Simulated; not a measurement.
# CCSD(T)/aug-cc-pVDZ run of [NO3]− (nitrate)

Aim: the energy change on altering one bond length of [NO3]− (nitrate) at CCSD(T)/aug-cc-pVDZ, from 2 runs. 

Program for the calculation: unnamed code.

**What is known from experiment.**

Infrared spectroscopy of nitrate enclosed in a cationic sodium tert-butoxide cage, [Na₁₃(OtBu)₁₂]⁺, gives the antisymmetric stretch at 1401 cm⁻¹ and the out-of-plane bend at 834 cm⁻¹ [2]. With ¹⁵N these bands move down to 1369 and 815 cm⁻¹, which confirms their origin [2]. The shifts of 32 and 19 cm⁻¹ test the calculated motion of nitrogen in each mode.

Infrared spectra of UV-photolysed ices, NH₃/O₂ and a water-poor H₂O/CO₂/NH₃/O₂ mixture, show two strong nitrate bands at 1385 and 1335 cm⁻¹ once heating to 160 K has driven off the ammonia; they almost vanish in water-dominated ices [1]. In the free, trigonal planar ion the antisymmetric stretch is doubly degenerate, so the pair probably reflects a degeneracy lifted by the surroundings. A calculation on the isolated ion gives one frequency here, not two.

Raman spectroscopy of the caged ion places the symmetric stretch at 1076 cm⁻¹, unchanged by ¹⁵N [2], as expected for a mode in which nitrogen stays at rest.

All these are observed fundamentals of an ion in contact with its neighbours. Anharmonicity puts the harmonic frequencies of the stretches higher, by roughly 1 to 3%.

Sources

[1] "Origin of the 6.85 micron band near young stellar objects: The ammonium ion (NH4+) revisited" (2002, arXiv:astro-ph/0212230)
[2] "Endohedral Mixed Aggregates: Sodium Alkoxide Cages with Organic or Inorganic Central Anions and Variable Hull" (2021, doi:10.1002/chem.202100912)

This is context; the session makes no direct comparison.

### 1 Starting point

The species is [NO3]− (4 atoms), meant as a singlet with charge -1. As SMILES, `O=[N+]([O-])[O-]`. The coordinates come from a PBE0-D4/def2-TZVPD relaxation.

Bond lengths: O1–N2 1.247 Å, N2–O3 1.247 Å, N2–O4 1.247 Å. Angles: O1–N2–O3 120.0°, O1–N2–O4 120.0°, O3–N2–O4 120.0°.

### 2 A single-point energy at CCSD(T)/aug-cc-pVDZ

input.yaml

```yaml
crystal:
  periodic: [false, false, false]
  atoms:
    - symbol: O
      position_ang: [0.296520, 0.524040, 1.091530]
    - symbol: "N"
      position_ang: [0.000000, 0.000000, -0.000000]
    - symbol: O
      position_ang: [0.470440, -1.113360, -0.305120]
    - symbol: O
      position_ang: [-0.766950, 0.589330, -0.786420]
basis:
  gaussian:
    orbitals: aug-cc-pVDZ
total_charge: -1
correlation:
  method: ccsd_t
  frozen_orbitals: {"N": 1, O: 1}
scf:
  omitted_lower_state_checks: [cluster_reference, increment]
accuracy: high
```

Launch:

```console
$ dft run input.yaml --threads 1 --pin off --max-ram 3480MiB --events-out events.jsonl --progress --plain --runs-dir runs
```

Log:

```text
Warning: RAYON_NUM_THREADS=1 ignored (pool sized by the plan → 1); use --threads N
Functional definition: HF
  name "HF"
  exchange = exact_x
  correlation = 0
these checks for a lower state are left out or cut short: cluster_reference, increment
1802 factors; integrals over basis functions are off by at most 2.7e-9 eV
mean field evaluation 1: about -7584.3075 eV, gradient 6.2e1 eV
mean field evaluation 2: about -7584.3096 eV, gradient 6.2e1 eV
mean field evaluation 4: about -7591.2723 eV, gradient 3.7e0 eV
mean field evaluation 8: about -7591.3166 eV, gradient 7.5e-2 eV
mean field -7591.31665315 eV, -278.9757414240 hartree, gradient 1.3e-8 eV, S^2 0.000000; 0 other end points of the search recorded, 0 dependent functions left out
4 core orbitals not correlated: weight in the atoms' cores, before any rotation towards them, 1.000 or more for the frozen orbitals, at most 0.000 for the correlated occupied ones
reference -7591.31665315 eV, -278.9757414240 hartree; 12, 12 occupied and 76, 76 virtual orbitals, 1802 factors
second order -21.33690850 eV of doubles, -0.00000000 eV of singles
cycle   1  -20.21404807 eV  change     1.1e0 eV  update   1.4e-1
cycle   2  -20.94374388 eV  change   -7.3e-1 eV  update   4.8e-2
cycle   3  -21.10854499 eV  change   -1.6e-1 eV  update   2.2e-2
cycle   4  -21.08515171 eV  change    2.3e-2 eV  update   5.0e-3
cycle   5  -21.08061342 eV  change    4.5e-3 eV  update   1.9e-3
cycle   6  -21.08123904 eV  change   -6.3e-4 eV  update   5.1e-4
cycle   7  -21.08100613 eV  change    2.3e-4 eV  update   2.1e-4
cycle   8  -21.08085305 eV  change    1.5e-4 eV  update   6.2e-5
cycle   9  -21.08088171 eV  change   -2.9e-5 eV  update   1.7e-5
cycle  10  -21.08089337 eV  change   -1.2e-5 eV  update   5.8e-6
cycle  11  -21.08088338 eV  change    1.0e-5 eV  update   1.9e-6
cycle  12  -21.08088563 eV  change   -2.3e-6 eV  update   6.8e-7
cycle  13  -21.08088568 eV  change   -4.8e-8 eV  update   2.1e-7
cycle  14  -21.08088608 eV  change   -4.0e-7 eV  update   8.6e-8
cycle  15  -21.08088604 eV  change    3.5e-8 eV  update   4.1e-8
cycle  16  -21.08088571 eV  change    3.3e-7 eV  update   1.2e-7
cycle  17  -21.08088575 eV  change   -3.1e-8 eV  update   3.0e-8
cycle  18  -21.08088573 eV  change    1.3e-8 eV  update   9.3e-9
cycle  19  -21.08088573 eV  change   9.5e-10 eV  update   5.0e-9
cycle  20  -21.08088573 eV  change    2.3e-9 eV  update   2.0e-9
cycle  21  -21.08088573 eV  change    1.1e-9 eV  update   1.2e-9
perturbative correction -0.91980224 eV, -0.0338021088 hartree
Total energy: -7613.31734112 eV, -279.7842517942 hartree
Checks for a lower state left out: cluster_reference, increment
```

Wall time 9.6 s (1 thread of Arm Neoverse V2, shared host); peak memory 0.49 GiB.

### 3 The distorted shape, same level

job.yaml

```yaml
crystal:
  periodic: [false, false, false]
  atoms:
    - symbol: O
      position_ang: [0.910107, 0.052555, 1.720694]
    - symbol: N
      position_ang: [0.613587, -0.471485, 0.629164]
    - symbol: O
      position_ang: [1.084027, -1.584845, 0.324044]
    - symbol: O
      position_ang: [-0.766950, 0.589330, -0.786420]
basis:
  gaussian:
    orbitals: aug-cc-pVDZ
total_charge: -1
correlation:
  method: ccsd_t
  frozen_orbitals: {"N": 1, O: 1}
accuracy: high
scf:
  omitted_lower_state_checks: [cluster_reference, increment]
```

Launch:

```console
$ dft run job.yaml --threads 1 --pin off --max-ram 3480MiB --events-out events.jsonl --progress --plain --runs-dir runs
```

Log:

```text
Warning: RAYON_NUM_THREADS=1 ignored (pool sized by the plan → 1); use --threads N
[... 4 set-up lines as earlier in the session ...]
these checks for a lower state are left out or cut short: cluster_reference, increment
1802 factors; integrals over basis functions are off by at most 2.6e-9 eV
mean field evaluation 1: about -7567.2602 eV, gradient 7.7e1 eV
mean field evaluation 2: about -7567.2616 eV, gradient 7.7e1 eV
mean field evaluation 4: about -7580.8626 eV, gradient 3.6e1 eV
mean field evaluation 8: about -7587.3038 eV, gradient 1.8e0 eV
mean field evaluation 16: about -7587.3128 eV, gradient 4.6e-7 eV
mean field evaluation 32: about -7585.2638 eV, gradient 2.7e-3 eV
mean field evaluation 64: about -7584.6108 eV, gradient 1.9e1 eV
mean field evaluation 96: about -7575.8231 eV, gradient 1.7e1 eV
mean field evaluation 128: about -7585.3312 eV, gradient 4.5e-1 eV
mean field -7587.31278626 eV, -278.8286020299 hartree, gradient 1.6e-8 eV, S^2 0.000000; 8 other end points of the search recorded, 0 dependent functions left out; unrestricted orbitals would lower it
4 core orbitals not correlated: weight in the atoms' cores, before any rotation towards them, 1.000 or more for the frozen orbitals, at most 0.000 for the correlated occupied ones
reference -7587.31278626 eV, -278.8286020299 hartree; 12, 12 occupied and 76, 76 virtual orbitals, 1802 factors
second order -20.49713700 eV of doubles, -0.00000000 eV of singles
cycle   1  -19.69035690 eV  change    8.1e-1 eV  update   2.3e-1
cycle   2  -20.65528227 eV  change   -9.6e-1 eV  update   1.1e-1
cycle   3  -21.02595538 eV  change   -3.7e-1 eV  update   9.5e-2
cycle   4  -21.25859788 eV  change   -2.3e-1 eV  update   5.9e-2
cycle   5  -21.24062316 eV  change    1.8e-2 eV  update   3.2e-2
cycle   6  -21.27565589 eV  change   -3.5e-2 eV  update   1.7e-2
cycle   7  -21.29464386 eV  change   -1.9e-2 eV  update   6.3e-3
cycle   8  -21.29523399 eV  change   -5.9e-4 eV  update   3.8e-3
cycle   9  -21.29777726 eV  change   -2.5e-3 eV  update   2.3e-3
cycle  10  -21.30051496 eV  change   -2.7e-3 eV  update   1.4e-3
cycle  11  -21.29841483 eV  change    2.1e-3 eV  update   8.7e-4
cycle  12  -21.29833148 eV  change    8.3e-5 eV  update   4.1e-4
cycle  13  -21.29871718 eV  change   -3.9e-4 eV  update   1.8e-4
cycle  14  -21.29879243 eV  change   -7.5e-5 eV  update   1.0e-4
cycle  15  -21.29886549 eV  change   -7.3e-5 eV  update   5.3e-5
cycle  16  -21.29889848 eV  change   -3.3e-5 eV  update   3.2e-5
cycle  17  -21.29888926 eV  change    9.2e-6 eV  update   2.0e-5
cycle  18  -21.29889383 eV  change   -4.6e-6 eV  update   1.1e-5
cycle  19  -21.29890386 eV  change   -1.0e-5 eV  update   5.7e-6
cycle  20  -21.29891534 eV  change   -1.1e-5 eV  update   2.8e-6
cycle  21  -21.29891771 eV  change   -2.4e-6 eV  update   1.6e-6
cycle  22  -21.29891812 eV  change   -4.1e-7 eV  update   7.4e-7
cycle  23  -21.29891729 eV  change    8.3e-7 eV  update   4.3e-7
cycle  24  -21.29891694 eV  change    3.5e-7 eV  update   2.8e-7
cycle  25  -21.29891683 eV  change    1.1e-7 eV  update   2.0e-7
cycle  26  -21.29891663 eV  change    2.0e-7 eV  update   1.6e-7
cycle  27  -21.29891668 eV  change   -5.5e-8 eV  update   1.1e-7
cycle  28  -21.29891635 eV  change    3.3e-7 eV  update   2.5e-7
cycle  29  -21.29891664 eV  change   -2.9e-7 eV  update   8.5e-8
cycle  30  -21.29891661 eV  change    2.6e-8 eV  update   4.7e-8
cycle  31  -21.29891666 eV  change   -4.6e-8 eV  update   2.6e-8
cycle  32  -21.29891670 eV  change   -4.3e-8 eV  update   1.6e-8
cycle  33  -21.29891671 eV  change   -1.4e-8 eV  update   1.0e-8
cycle  34  -21.29891672 eV  change   -5.7e-9 eV  update   6.4e-9
cycle  35  -21.29891672 eV  change  -8.0e-10 eV  update   4.3e-9
cycle  36  -21.29891672 eV  change    1.6e-9 eV  update   3.3e-9
cycle  37  -21.29891672 eV  change    1.3e-9 eV  update   2.7e-9
cycle  38  -21.29891672 eV  change    1.4e-9 eV  update   2.3e-9
perturbative correction -1.45160328 eV, -0.0533454365 hartree
Total energy: -7610.06330626 eV, -279.6646682189 hartree
Checks for a lower state left out: cluster_reference, increment
```

It took 17 s on 1 thread of Arm Neoverse V2, shared host; peak memory 0.49 GiB.

### 4 Summary of results

At CCSD(T)/aug-cc-pVDZ, 4 core orbitals frozen:

| quantity | value |
| --- | --- |
| first shape: total energy | -279.78425 Eh |
| first shape: correlation energy (4 core orbitals frozen) | -808.5 mEh |
| first shape: (T) correction | -33.80 mEh |
| first shape: T1 diagnostic | 0.021 |
| distorted shape: total energy | -279.66467 Eh |
| distorted shape: correlation energy (4 core orbitals frozen) | -836.1 mEh |
| distorted shape: (T) correction | -53.35 mEh |
| distorted shape: T1 diagnostic | 0.068 |
| energy change with the N2–O4 bond stretched from 1.247 to 2.244 Å | 3.254 eV |

In words: With the N2–O4 bond stretched from 1.247 to 2.244 Å the energy rises by 3.25 eV (75 kcal/mol). The first shape isn't relaxed at this level, so the change isn't measured from a minimum. The T1 diagnostic (first shape) of 0.021 is above the customary mark for such species, so a single reference may not serve. The triples (first shape) make up 4.2 % of the correlation energy. The T1 diagnostic (distorted shape) of 0.068 is above the customary mark for such species, so a single reference may not serve. The restricted solution (distorted shape) is unstable to spin breaking: an unrestricted one lies lower. The triples (distorted shape) make up 6.4 % of the correlation energy.
